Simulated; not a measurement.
## Computed properties of Zn

Zn (hcp (Mg type), space group No. 194), a = b = 2.588 Å, c = 4.928 Å, α = β = 90.00°, γ = 120.00°.

Space group P6_3/mmc (No. 194), hcp (Mg type); conventional cell a = 2.588 Å, b = 2.588 Å, c = 4.928 Å, α = 90.00°, β = 90.00°, γ = 120.00°.

Method: plane-wave PAW PBEsol. The cell and atoms are relaxed at this level. Other levels are named where they apply.

Cell and energy:

```json
{
 "volume_per_atom": "14.29 Å³",
 "density": "7.60 g/cm³"
}
```

Electronic structure:

```json
{
  "electronic_character": "metallic (no gap)",
  "Density of states at the Fermi level": "0.19 states/eV per atom (mean over ±0.08 eV)"
}
```

Measured values beside these (the calculation is for a static lattice, so differences also hold thermal and zero-point effects unless the basis says static lattice):

| quantity | measured | PBEsol | basis and source |
|---|---|---|---|
| V (Å³/atom) | 14.86 | 14.29 | static lattice; 0 K; as given in K. Lejaeghere, V. Van Speybroeck, G. Van Oost et al., Critical reviews in solid state and materials sciences (2013), arXiv:1204.2733 |

The cell keeps a stress of up to 0.3 GPa. The cell was relaxed with PBEsol under the symmetry of its start. Axis ratios of metals converge slowly with the k-mesh, so a and c are less sure than the volume.

Potentials: the earlier of the program's two PAW sets. The files were generated under PBE; for other functionals the program regenerates the frozen cores, and for LDA and PBEsol the local potential too.
